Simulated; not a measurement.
# CH3Cl: geometry and frequencies at several levels

The task, for CH3Cl: geometry and frequencies at several levels.

Method: the levels named in each step.

## (1) The structure to begin with

Bond lengths: C1–Cl2 1.777 Å, C1–H3 1.086 Å, C1–H4 1.086 Å, C1–H5 1.086 Å. Angles: Cl2–C1–H3 108.2°, Cl2–C1–H4 108.2°, Cl2–C1–H5 108.2°, H3–C1–H4 110.7°, H3–C1–H5 110.7°, H4–C1–H5 110.7°.

As a file:

```xyz
5

C    -1.2256   -0.0653   -0.0300
Cl    0.5487    0.0292    0.0134
H    -1.5114   -0.7099   -0.8555
H    -1.5671   -0.4778    0.9144
H    -1.6159    0.9374   -0.1738
```

## (2) A rough first relaxation, PBE-D4/def2-SVP

input.yaml reads:

```yaml
crystal:
  periodic: [false, false, false]
  atoms:
    - { symbol: C, position_ang: [-1.2256, -0.06531, -0.03001] }
    - { symbol: Cl, position_ang: [0.54867, 0.02924, 0.01343] }
    - { symbol: H, position_ang: [-1.51137, -0.70994, -0.85548] }
    - { symbol: H, position_ang: [-1.56708, -0.47781, 0.91436] }
    - { symbol: H, position_ang: [-1.61591, 0.93739, -0.17382] }
basis:
  gaussian: { orbitals: def2-SVP }
hamiltonian:
  xc: pbe
  dispersion: d4
relax:
  f_tol: 0.03
  max_steps: 200
```

On the command line:

```console
> dft run input.yaml --threads 2 --pin off --max-ram 5120MiB --backend cpu --events-out ev --progress --plain --runs-dir out
```

Further steps of the session: Relaxation, HF/STO-3G; Frequencies, HF/STO-3G; Relaxation, HF/6-31G*; Frequencies, HF/6-31G*; Relaxation, LDA/def2-SVP; Frequencies, LDA/def2-SVP; Relaxation, PBE-D4/def2-SVP; Frequencies, PBE-D4/def2-SVP; Relaxation, PBE0-D4/def2-TZVPP; Relaxation, MP2/def2-TZVPP; Frequencies, MP2/def2-TZVPP.

Q: Predict the outcome of this session. Wanted: C1–Cl2 at MP2/def2-TZVPP; frequencies at MP2/def2-TZVPP.

The runs gave:

| quantity | value |
| --- | --- |
| C1–Cl2 at MP2/def2-TZVPP | 1.774 Å |
| frequencies at MP2/def2-TZVPP | 769 to 3227 cm⁻¹ |

In words: The C–Cl distance spreads over 0.038 Å, from LDA/def2-SVP (shortest) to HF/STO-3G. The geometry at MP2/def2-TZVPP gives a rotational constant B of 13438 MHz for the commonest isotopes; measured is 13292.9 MHz (quoted in “High-resolution far-infrared spectroscopy and analysis of the \nu3 and \nu6 bands of chloromethane”, 2023, arxiv:2309.11877), a miss of +1.1 %. Ground-state constants hold zero-point motion. The misses by level: HF/STO-3G -2.1 % (3.4 s); HF/6-31G* +0.2 % (8.9 s); LDA/def2-SVP +1.1 % (6.8 s); PBE-D4/def2-SVP -1.1 % (7.8 s); PBE0-D4/def2-TZVPP +1.2 % (28 s); MP2/def2-TZVPP +1.1 % (38 s). Against the measured dipole moment of CH3Cl, 1.87 D (NIST CCCBDB Release 22 (SRD 101), experimental dipoles), the calculated 1.88 D is off by +0.4 %. That is MP2/def2-TZVPP. No mode is imaginary, so the geometry is a minimum.

**Sources of the measured values.**

“High-resolution far-infrared spectroscopy and analysis of the \nu3 and \nu6 bands of chloromethane”, 2023, arxiv:2309.11877 quotes, for the gas of CH3Cl: rotational constant 13292.9 ± 0.000066 MHz.

NIST CCCBDB Release 22 (SRD 101), experimental dipoles reports, for the gas of CH3Cl: dipole moment 1.87 D.

Run times: 10 of the runs behind this (inputs of 5 atoms) took 5.7 to 96 s of wall time each (median 15 s), on 2 threads of Intel Xeon at 2.5 GHz (Skylake/Cascade Lake). Of these: PBE-D4/def2-SVP relaxation, 7.6 s; LDA/def2-SVP relaxation, 8.7 s; PBE-D4/def2-SVP vibrational analysis, 17 s; LDA/def2-SVP vibrational analysis, 18 s; MP2/def2-TZVPP relaxation, 30 s; MP2/def2-TZVPP vibrational analysis, 96 s. The times give a sense of scale, and aren't a controlled comparison. The hosts were shared, and the program was a development build.
